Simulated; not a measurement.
# CH₃Cl (triplet): correlated methods under varied settings at distance Cl1–H2 along a hydrogen transfer = 1.189 Å

Aim: run CH₃Cl (triplet) at one geometry under a spread of methods and options, and see what each costs and gives.

The runs use an electronic-structure code, Gaussian basis; the settings change from run to run.

3 further runs of the same task are left out: 3 that didn't finish.

## Step 1: What is computed

The geometry derives from fragments relaxed apart (PBE0/def2-TZVP) and kept rigid, so it is no stationary point. A hydrogen atom is moved between rigid fragments.

5 atoms, charge 0, spin multiplicity 3.

Atoms are counted from 1 here; the program's logs count them from 0.

Bond lengths: Cl1–H2 1.189 Å, C3–H4 1.079 Å, C3–H5 1.079 Å. Angles: H4–C3–H5 134.8°.

## Step 2: BCCD on UHF/STO-3G

The input, in.yaml:

```yaml
crystal:
  periodic: [false, false, false]
  atoms:
    - {symbol: Cl, position_ang: [-0.870143, 0.000000, 0.000000]}
    - {symbol: H, position_ang: [0.318857, 0.000000, 0.000000]}
    - {symbol: C, position_ang: [2.116857, 0.000000, 0.000000]}
    - {symbol: H, position_ang: [2.531325, 0.000000, 0.996161]}
    - {symbol: H, position_ang: [2.531325, 0.000000, -0.996161]}
basis:
  gaussian: {orbitals: STO-3G}
magnetization: {spin_polarized: true, initial_magnetization: 2}
correlation: {method: bccd, electrons: outside_noble_gas}
accuracy: high
```

Started as:

```sh
$ dft run in.yaml --threads 1 --pin off --events-out ev --progress --plain --max-ram 2393MiB
```

Log, cut to the lines that bear on the results:

```text
Functional definition: HF
  name "HF"
  cite "Fock, Z. Phys. 61, 126 (1930) doi:10.1007/BF01340294"
  parent pbe
[...]
267 factors; integrals over basis functions are off by at most 3.0e-8 eV
[...]
mean field -13430.22606929 eV, -493.5517047122 hartree, gradient 1.3e-8 eV, S^2 2.020968; 0 other end points of the search recorded, 0 dependent functions left out
6 core orbitals not correlated: weight in the atoms' cores, before any rotation towards them, 1.000 or more for the frozen orbitals, at most 0.000 for the correlated occupied ones
reference -13430.22606929 eV, -493.5517047122 hartree; 8, 6 occupied and 3, 5 virtual orbitals, 267 factors
second order -0.97570606 eV of doubles, -0.00000000 eV of singles
cycle   1  -1.28304321 eV  change   -3.1e-1 eV  update   4.2e-2
[...]
cycle  19  -1.48036541 eV  change   -1.3e-9 eV  update   1.1e-9
Total energy: -13431.70643470 eV, -493.6061071377 hartree
```

Wall time 0.33 s (1 thread of Arm Neoverse V2, shared host).

From the report: ⟨S²⟩ of the determinant 2.021 (pure triplet: 2.00); correlation -1.4804 eV; largest double amplitude 0.06.

## Step 3: BCCD(T)/cc-pVDZ

in.yaml, as its differences from that of step 2:

```diff
@@ -9,5 +9,6 @@
 basis:
-  gaussian: {orbitals: STO-3G}
+  gaussian: {orbitals: cc-pVDZ}
 magnetization: {spin_polarized: true, initial_magnetization: 2}
-correlation: {method: bccd, electrons: outside_noble_gas}
-accuracy: high
+hamiltonian: {xc: {name: PBE}}
+correlation: {method: bccd_t, electrons: valence}
+scf: {lower_state_search: off}
```

The command is unchanged.

Log, cut to the lines that bear on the results:

```text
Functional definition: PBE
  name "PBE"
  cite "Perdew, Burke & Ernzerhof, Phys. Rev. Lett. 77, 3865 (1996) doi:10.1103/PhysRevLett.77.3865"
  parent pbe
[...]
458 factors; integrals over basis functions are off by at most 1.5e-3 eV
[...]
mean field -13597.42719325 eV, -499.6962326849 hartree, gradient 6.5e-6 eV, S^2 2.005711; 0 other end points of the search recorded, 0 dependent functions left out
6 core orbitals not correlated: weight in the atoms' cores, before any rotation towards them, 1.000 or more for the frozen orbitals, at most 0.000 for the correlated occupied ones
reference -13578.11169124 eV, -498.9864010785 hartree; 8, 6 occupied and 33, 35 virtual orbitals, 458 factors
second order -6.83917435 eV of doubles, -0.19632027 eV of singles
cycle   1  -7.68208285 eV  change   -6.5e-1 eV  update   4.7e-2
[...]
cycle   9  -7.87979937 eV  change    3.2e-6 eV  update   1.0e-5
perturbative correction -0.12650261 eV, -0.0046488850 hartree
Total energy: -13586.11799322 eV, -499.2806272492 hartree
Checks for a lower state left out: stability, starts, cluster_reference, orbital_swaps, neighbouring_geometries, increment
```

Wall time 1.5 s (1 thread of Arm Neoverse V2, shared host).

From the report: ⟨S²⟩ of the determinant 2.006 (pure triplet: 2.00); correlation -8.0063 eV; largest double amplitude 0.04.

## Step 4: BCCD on ROHF/cc-pVDZ

in.yaml, as its differences from that of step 3:

```diff
@@ -10,5 +10,3 @@
   gaussian: {orbitals: cc-pVDZ}
-magnetization: {spin_polarized: true, initial_magnetization: 2}
-hamiltonian: {xc: {name: PBE}}
-correlation: {method: bccd_t, electrons: valence}
-scf: {lower_state_search: off}
+magnetization: {spin_polarized: false, initial_magnetization: 2}
+correlation: {method: bccd, electrons: outside_noble_gas}
```

Launched as before.

Log, cut to the lines that bear on the results:

```text
Functional definition: HF
  name "HF"
  cite "Fock, Z. Phys. 61, 126 (1930) doi:10.1007/BF01340294"
  parent pbe
[...]
458 factors; integrals over basis functions are off by at most 1.5e-3 eV
[...]
mean field -13578.32927689 eV, -498.9943972036 hartree, gradient 9.9e-7 eV, S^2 2.000000; 0 other end points of the search recorded, 0 dependent functions left out
6 core orbitals not correlated: weight in the atoms' cores, before any rotation towards them, 1.000 or more for the frozen orbitals, at most 0.000 for the correlated occupied ones
reference -13578.32927689 eV, -498.9943972036 hartree; 8, 6 occupied and 33, 35 virtual orbitals, 458 factors
second order -6.69592972 eV of doubles, -0.08529636 eV of singles
cycle   1  -7.55201759 eV  change   -7.7e-1 eV  update   5.1e-2
[...]
cycle   9  -7.75661061 eV  change   -1.9e-6 eV  update   9.8e-6
Total energy: -13586.08588750 eV, -499.2794473858 hartree
```

Wall time 1 s (1 thread of Arm Neoverse V2, shared host).

From the report: correlation -7.7566 eV; largest double amplitude 0.04.

## Step 5: CCSDT(Q)/B on UHF/6-31G

in.yaml, as its differences from that of step 4:

```diff
@@ -9,4 +9,5 @@
 basis:
-  gaussian: {orbitals: cc-pVDZ}
-magnetization: {spin_polarized: false, initial_magnetization: 2}
-correlation: {method: bccd, electrons: outside_noble_gas}
+  gaussian: {orbitals: 6-31G}
+magnetization: {spin_polarized: true, initial_magnetization: 2}
+correlation: {method: ccsdt_q_b, electrons: valence}
+scf: {omitted_lower_state_checks: [cluster_reference]}
```

Launched as before.

Log, cut to the lines that bear on the results:

```text
Functional definition: HF
  name "HF"
  cite "Fock, Z. Phys. 61, 126 (1930) doi:10.1007/BF01340294"
  parent pbe
[...]
585 factors; integrals over basis functions are off by at most 7.1e-8 eV
[...]
mean field -13576.67969417 eV, -498.9337761566 hartree, gradient 7.3e-7 eV, S^2 2.019410; 0 other end points of the search recorded, 0 dependent functions left out
6 core orbitals not correlated: weight in the atoms' cores, before any rotation towards them, 1.000 or more for the frozen orbitals, at most 0.000 for the correlated occupied ones
reference -13576.67969417 eV, -498.9337761566 hartree; 8, 6 occupied and 14, 16 virtual orbitals, 585 factors
second order -2.75062386 eV of doubles, -0.00000000 eV of singles
cycle   1  -3.20477659 eV  change   -4.5e-1 eV  update   4.9e-2
[...]
cycle  13  -3.44678975 eV  change   -9.3e-7 eV  update   8.9e-7
perturbative correction -0.00186042 eV, -0.0000683693 hartree
Total energy: -13580.12834434 eV, -499.0605117128 hartree
Checks for a lower state left out: cluster_reference
```

Wall time 5.5 s (1 thread of Arm Neoverse V2, shared host).

From the report: ⟨S²⟩ of the determinant 2.019 (pure triplet: 2.00); correlation -3.4487 eV; T1 0.007; largest double amplitude 0.04.

## Step 6: MP2 on UHF/cc-pVDZ

in.yaml, as its differences from that of step 5:

```diff
@@ -9,5 +9,6 @@
 basis:
-  gaussian: {orbitals: 6-31G}
+  gaussian: {orbitals: cc-pVDZ}
 magnetization: {spin_polarized: true, initial_magnetization: 2}
-correlation: {method: ccsdt_q_b, electrons: valence}
-scf: {omitted_lower_state_checks: [cluster_reference]}
+hamiltonian: {pseudopotentials: {relativity: scalar}}
+correlation: {method: mp2, electrons: all}
+accuracy: high
```

Launched as before.

Log:

```text
Functional definition: HF
  name "HF"
  cite "Fock, Z. Phys. 61, 126 (1930) doi:10.1007/BF01340294"
  parent pbe
  exchange = exact_x
  correlation = 0
983 factors; integrals over basis functions are off by at most 4.1e-9 eV
mean field evaluation 1: about -13611.4659 eV, gradient 1.1e1 eV
mean field evaluation 2: about -13611.4668 eV, gradient 1.1e1 eV
mean field evaluation 4: about -13612.6654 eV, gradient 1.6e0 eV
mean field evaluation 8: about -13612.7011 eV, gradient 8.5e-4 eV
mean field -13612.70106583 eV, -500.2575371490 hartree, gradient 1.9e-8 eV, S^2 2.017593; 0 other end points of the search recorded, 0 dependent functions left out
reference -13612.70106583 eV, -500.2575371490 hartree; 14, 12 occupied and 33, 35 virtual orbitals, 983 factors
second order -6.86805349 eV of doubles, -0.00000000 eV of singles
Total energy: -13619.56911931 eV, -500.5099334592 hartree
Relativity: scalar
```

Wall time 0.66 s (1 thread of Arm Neoverse V2, shared host).

From the report: ⟨S²⟩ of the determinant 2.018 (pure triplet: 2.00).

## Step 7: CCSD(T) on ROHF/6-31G*

in.yaml, as its differences from that of step 6:

```diff
@@ -9,6 +9,7 @@
 basis:
-  gaussian: {orbitals: cc-pVDZ}
-magnetization: {spin_polarized: true, initial_magnetization: 2}
-hamiltonian: {pseudopotentials: {relativity: scalar}}
-correlation: {method: mp2, electrons: all}
+  gaussian: {orbitals: "6-31G*"}
+magnetization: {spin_polarized: false, initial_magnetization: 2}
+hamiltonian: {pseudopotentials: {relativity: none}}
+correlation: {method: ccsd_t, electrons: all}
 accuracy: high
+output: {forces: true}
```

Launched as before.

Log, cut to the lines that bear on the results:

```text
Functional definition: HF
  name "HF"
  cite "Fock, Z. Phys. 61, 126 (1930) doi:10.1007/BF01340294"
  parent pbe
[...]
758 factors; integrals over basis functions are off by at most 3.3e-9 eV
[...]
mean field -13577.43485738 eV, -498.9615278928 hartree, gradient 2.6e-8 eV, S^2 2.000000; 0 other end points of the search recorded, 0 dependent functions left out
[...]
reference -13577.43485738 eV, -498.9615278928 hartree; 14, 12 occupied and 26, 28 virtual orbitals, 758 factors
second order -6.36258763 eV of doubles, -0.08717179 eV of singles
cycle   1  -7.13317520 eV  change   -6.8e-1 eV  update   5.1e-2
[...]
cycle  20  -7.35861294 eV  change   3.4e-10 eV  update   1.8e-9
perturbative correction -0.11810107 eV, -0.0043401341 hartree
[...]
Total energy: -13584.91157138 eV, -499.2362920646 hartree
Atom 0 at    -0.870143     0.000000     0.000000 Å, force    -5.051495     0.000000     0.000000 eV/Å
Atom 1 at     0.318857     0.000000     0.000000 Å, force     4.278741    -0.000000     0.000000 eV/Å
Atom 2 at     2.116857     0.000000     0.000000 Å, force     0.556773    -0.000000    -0.000000 eV/Å
Atom 3 at     2.531325     0.000000     0.996161 Å, force     0.107991     0.000000     0.122471 eV/Å
Atom 4 at     2.531325     0.000000    -0.996161 Å, force     0.107991    -0.000000    -0.122471 eV/Å
Dipole moment:     0.523891     0.000000     0.000000 e Å
```

It took 21 s on 1 thread of Arm Neoverse V2, shared host; peak memory 0.26 GiB.

From the report: correlation -7.4767 eV; T1 0.011; largest double amplitude 0.04.

## Step 8: CCSD on UHF/def2-SVP

in.yaml, as its differences from that of step 7:

```diff
@@ -9,7 +9,5 @@
 basis:
-  gaussian: {orbitals: "6-31G*"}
-magnetization: {spin_polarized: false, initial_magnetization: 2}
-hamiltonian: {pseudopotentials: {relativity: none}}
-correlation: {method: ccsd_t, electrons: all}
-accuracy: high
+  gaussian: {orbitals: def2-SVP, fitting: {mean_field: def2-universal-jkfit}}
+magnetization: {spin_polarized: true, initial_magnetization: 2}
+correlation: {method: ccsd, electrons: all}
 output: {forces: true}
```

Launched as before.

Log, cut to the lines that bear on the results:

```text
Functional definition: HF
  name "HF"
  cite "Fock, Z. Phys. 61, 126 (1930) doi:10.1007/BF01340294"
  parent pbe
[...]
257 factors; integrals over basis functions are off by at most 2.4e-1 eV
[...]
mean field -13573.51162434 eV, -498.8173517378 hartree, gradient 2.1e-6 eV, S^2 2.018170; 0 other end points of the search recorded, 0 dependent functions left out
reference -13573.51162434 eV, -498.8173517378 hartree; 14, 12 occupied and 33, 35 virtual orbitals, 257 factors
second order -6.91178561 eV of doubles, -0.00000000 eV of singles
cycle   1  -7.60837515 eV  change   -7.0e-1 eV  update   4.8e-2
[...]
cycle  10  -7.83156559 eV  change   -8.4e-7 eV  update   2.8e-6
[...]
Total energy: -13581.34318993 eV, -499.1051564648 hartree
Atom 0 at    -0.870143     0.000000     0.000000 Å, force    -4.745464     0.000000    -0.000000 eV/Å
Atom 1 at     0.318857     0.000000     0.000000 Å, force     4.043258    -0.000000     0.000000 eV/Å
Atom 2 at     2.116857     0.000000     0.000000 Å, force     0.277289    -0.000000    -0.000000 eV/Å
Atom 3 at     2.531325     0.000000     0.996161 Å, force     0.212458     0.000000     0.331336 eV/Å
Atom 4 at     2.531325     0.000000    -0.996161 Å, force     0.212458     0.000000    -0.331336 eV/Å
Dipole moment:     0.453242     0.000000    -0.000000 e Å
```

Run time: 6.5 s. Hardware: 1 thread of Arm Neoverse V2, shared host.

From the report: ⟨S²⟩ of the determinant 2.018 (pure triplet: 2.00); correlation -7.8316 eV; T1 0.006; largest double amplitude 0.04.

## Step 9: The runs in one table

Where basis and cores are those of an earlier UCCSDT(Q)/cc-pVDZ run (-13586.2395 eV), and the state is the same kind, the miss against it is given.

```csv
level,correlated,functions,energy (eV),from UCCSDT(Q) (meV),time
BCCD on UHF/STO-3G,outside noble gas,17,-13431.7064,,0.33 s
BCCD(T)/cc-pVDZ (on PBE orbitals),valence,47,-13586.1180,121.5,1.5 s
BCCD on ROHF/cc-pVDZ,outside noble gas,47,-13586.0859,153.6,1 s
CCSDT(Q)/B on UHF/6-31G,valence,28,-13580.1283,,5.5 s
MP2 on UHF/cc-pVDZ (relativity set),all,47,-13619.5691,,0.66 s
CCSD(T) on ROHF/6-31G*,all,40,-13584.9116,,21 s
CCSD on UHF/def2-SVP,all,47,-13581.3432,,6.5 s
```

## Step 10: Summary of results

| quantity | value |
| --- | --- |
| runs | 7 |
| quickest | BCCD on UHF/STO-3G, 0.33 s |
| slowest | CCSD(T) on ROHF/6-31G*, 21 s |

Total energies in different bases, with other cores or another treatment of relativity can't be set against each other. CCSD(T) on ROHF/6-31G* took 62 times as long as BCCD on UHF/STO-3G; the jobs differ in more than the method. Among the correlated runs with a miss given, it spans +122 to +154 meV. Cores frozen from Kohn-Sham orbitals shift the total energy.
